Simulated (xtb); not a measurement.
xtb input (GFN1-xTB):

```bash
xtb mol.xyz --gfn 1 --opt tight --chrg 0 --uhf 0
```
mol.xyz:
```
5

C      0.00913574     0.00173503    -1.20562697
C     -0.00077797    -0.00014775     0.10266711
H      0.02818759     0.94008178    -1.73766571
H     -0.00183081    -0.93507619    -1.74059173
O     -0.00956292    -0.00181616     1.26200208
```

Output:

```
-----------------------------------------------------------
     |                   =====================                   |
     |                           x T B                           |
     |                   =====================                   |
     |                         S. Grimme                         |
     |          Mulliken Center for Theoretical Chemistry        |
     |                    University of Bonn                     |
      -----------------------------------------------------------

   xtb is free software: you can redistribute it and/or modify it under
   the terms of the GNU Lesser General Public License as published by
   the Free Software Foundation, either version 3 of the License, or
   (at your option) any later version.

   xtb is distributed in the hope that it will be useful,
   but WITHOUT ANY WARRANTY; without even the implied warranty of
   MERCHANTABILITY or FITNESS FOR A PARTICULAR PURPOSE.  See the
   GNU Lesser General Public License for more details.

   Cite this work as:
   * C. Bannwarth, E. Caldeweyher, S. Ehlert, A. Hansen, P. Pracht,
     J. Seibert, S. Spicher, S. Grimme, WIREs Comput. Mol. Sci., 2020, 11,
     e01493. DOI: 10.1002/wcms.1493

   for GFN2-xTB:
   * C. Bannwarth, S. Ehlert and S. Grimme., J. Chem. Theory Comput., 2019,
     15, 1652-1671. DOI: 10.1021/acs.jctc.8b01176
   for GFN1-xTB:
   * S. Grimme, C. Bannwarth, P. Shushkov, J. Chem. Theory Comput., 2017,
     13, 1989-2009. DOI: 10.1021/acs.jctc.7b00118
   for GFN0-xTB:
   * P. Pracht, E. Caldeweyher, S. Ehlert, S. Grimme, ChemRxiv, 2019, preprint.
     DOI: 10.26434/chemrxiv.8326202.v1
   for GFN-FF:
   * S. Spicher and S. Grimme, Angew. Chem. Int. Ed., 2020, 59, 15665-15673.
     DOI: 10.1002/anie.202004239

   for ALPB and GBSA implicit solvation:
   * S. Ehlert, M. Stahn, S. Spicher, S. Grimme, J. Chem. Theory Comput.,
     2021, 17, 4250-4261. DOI: 10.1021/acs.jctc.1c00471

   for ddCOSMO and CPCM-X implicit solvation:
   * M. Stahn, S. Ehlert, S. Grimme, J. Phys. Chem. A,
     2023, XX, XXXX-XXXX. DOI: 10.1021/acs.jpca.3c04382

   for DFT-D4:
   * E. Caldeweyher, C. Bannwarth and S. Grimme, J. Chem. Phys., 2017,
     147, 034112. DOI: 10.1063/1.4993215
   * E. Caldeweyher, S. Ehlert, A. Hansen, H. Neugebauer, S. Spicher,
     C. Bannwarth and S. Grimme, J. Chem. Phys., 2019, 150, 154122.
     DOI: 10.1063/1.5090222
   * E. Caldeweyher, J.-M. Mewes, S. Ehlert and S. Grimme, Phys. Chem. Chem. Phys.
     2020, 22, 8499-8512. DOI: 10.1039/D0CP00502A

   for sTDA-xTB:
   * S. Grimme and C. Bannwarth, J. Chem. Phys., 2016, 145, 054103.
     DOI: 10.1063/1.4959605

   in the mass-spec context:
   * V. Asgeirsson, C. Bauer and S. Grimme, Chem. Sci., 2017, 8, 4879.
[...]
 printout                       ...        0 min,  0.000 sec (  2.000%)

         :::::::::::::::::::::::::::::::::::::::::::::::::::::
         ::                     SUMMARY                     ::
         :::::::::::::::::::::::::::::::::::::::::::::::::::::
         :: total energy              -9.957928548640 Eh    ::
         :: gradient norm              0.000291135656 Eh/a0 ::
         :: HOMO-LUMO gap              4.049883443431 eV    ::
         ::.................................................::
         :: SCC energy               -10.112620705234 Eh    ::
         :: -> electrostatic           0.034857122006 Eh    ::
         :: repulsion energy           0.155523326056 Eh    ::
         :: dispersion energy         -0.000831169461 Eh    ::
         :: halogen bond corr.         0.000000000000 Eh    ::
         :: add. restraining           0.000000000000 Eh    ::
         :: total charge              -0.000000000000 e     ::
         :::::::::::::::::::::::::::::::::::::::::::::::::::::

           -------------------------------------------------
          |                Property Printout                |
           -------------------------------------------------

    * Orbital Energies and Occupations

         #    Occupation            Energy/Eh            Energy/eV
      -------------------------------------------------------------
         1        2.0000           -0.8378583             -22.7993
         2        2.0000           -0.6952032             -18.9174
         3        2.0000           -0.6385851             -17.3768
         4        2.0000           -0.6342289             -17.2582
         5        2.0000           -0.6312180             -17.1763
         6        2.0000           -0.5697091             -15.5026
         7        2.0000           -0.5467027             -14.8765
         8        2.0000           -0.4377167             -11.9109 (HOMO)
         9                         -0.2888862              -7.8610 (LUMO)
        10                         -0.2050194              -5.5789
        11                         -0.1332711              -3.6265
        12                         -0.0836654              -2.2767
        13                          0.2589970               7.0477
        14                          0.3554696               9.6728
        15                          0.3812500              10.3743
        16                          1.2662711              34.4570
      -------------------------------------------------------------
                  HL-Gap            0.1488305 Eh            4.0499 eV
             Fermi-level           -0.3633015 Eh           -9.8859 eV

  Mulliken/CM5 charges         n(s)   n(p)   n(d)
     1C    -0.27617 -0.37317   1.002  3.275  0.000
     2C     0.46448  0.49750   1.046  2.490  0.000
     3H     0.09678  0.15114   0.903  0.000  0.000
     4H     0.09678  0.15114   0.903  0.000  0.000
     5O    -0.38187 -0.42662   1.726  4.655  0.000

Wiberg/Mayer (AO) data.
largest (>0.10) Wiberg bond orders for each atom

 ---------------------------------------------------------------------------
     #   Z sym  total        # sym  WBO       # sym  WBO       # sym  WBO
 ---------------------------------------------------------------------------
     1   6 C    3.874 --     2 C    1.792     3 H    0.925     4 H    0.925
                             5 O    0.231
     2   6 C    3.810 --     5 O    1.955     1 C    1.792
     3   1 H    0.991 --     1 C    0.925
     4   1 H    0.991 --     1 C    0.925
     5   8 O    2.247 --     2 C    1.955     1 C    0.231
 ---------------------------------------------------------------------------
Note: The following floating-point exceptions are signalling: IEEE_DENORMAL
normal termination of xtb

Topologies differ in total number of bonds
Writing topology from bond orders to xtbtopo.mol

 dipole moment from electron density (au)
     X       Y       Z
   0.0072   0.0014  -0.9532  total (Debye):    2.423

           -------------------------------------------------
          |                Geometry Summary                 |
           -------------------------------------------------

      molecular mass/u    :       42.0367582
   center of mass at/Å    :       -0.0006507      -0.0001236       0.0858783
  moments of inertia/u·Å² :        0.1709501E+01   0.4838751E+02   0.5009702E+02
rotational constants/cm⁻¹ :        0.9861141E+01   0.3483881E+00   0.3364997E+00

 * 4 selected distances

     #   Z          #   Z                                           value/Å
     1   6 C        2   6 C                                       1.2919274 (max)
     1   6 C        3   1 H                                       1.0768957 (min)
     1   6 C        4   1 H                                       1.0768957
     2   6 C        5   8 O                                       1.1579306

 * 3 distinct bonds (by element types)

   Z      Z             #   av. dist./Å        max./Å        min./Å
   1 H    6 C           2     1.0768957     1.0768957     1.0768957
   6 C    6 C           1     1.2919274     1.2919274     1.2919274
   6 C    8 O           1     1.1579306     1.1579306     1.1579306

optimized geometry written to: xtbopt.xyz

           -------------------------------------------------
          | TOTAL ENERGY               -9.957928548640 Eh   |
          | GRADIENT NORM               0.000291135656 Eh/α |
          | HOMO-LUMO GAP               4.049883443431 eV   |
           -------------------------------------------------

------------------------------------------------------------------------
------------------------------------------------------------------------
 total:
 SCF:
 ANC optimizer:
```
